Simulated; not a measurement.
# How well does each level of theory give the band gap of MgSiN₂ (Pna2₁, No. 33)?

Reference value: 5.6 ± 0.2 eV (measured, room temperature, not corrected to a static lattice, soft X-ray absorption and emission; as tabulated in Fang (2021), arXiv:2108.07545).

| level (code) | value (eV) | cell (Å³/atom) |
|---|---|---|
| PBEsol | 4.03 (indirect) | 10.66 |
| r²SCAN | ___ | 10.61 |
| G0W0@PBEsol | 5.90 (indirect) | 10.62 |
| G0W0@PBEsol+SOC | 5.90 | 10.62 |

Q: Fill in the missing entries.

A: 
- r²SCAN, value (eV): 4.75 (indirect)

Differences against the reference: PBEsol -1.57 eV, r²SCAN -0.85 eV, G0W0@PBEsol +0.30 eV, G0W0@PBEsol+SOC +0.30 eV.

Once the reference is moved by up to 0.39 eV (a margin picked here for doubts on the reference and the settings, and for temperature and zero-point motion) and values within 0.03 eV count as equal, the nearest can be G0W0@PBEsol (+0.30 eV), G0W0@PBEsol+SOC (+0.30 eV) or r²SCAN (-0.85 eV). Among them PBEsol (-1.57 eV) misses by most.

Semilocal Kohn–Sham gaps run low as a rule, and all computed gaps are for a static lattice, while measured ones hold electron–phonon shifts unless said otherwise.  G0W0@PBEsol+SOC: spin–orbit coupling enters as the shift of the gap found with a semilocal functional. Values are at the level's own relaxed cell; G0W0@PBEsol at the measured cell; G0W0@PBEsol+SOC at the measured cell. Cutoffs differ between the levels. The program's density-functional and Hartree–Fock values are scalar-relativistic unless marked +SOC, with PAW data made under PBE.

Differences are worked out from the printed values.
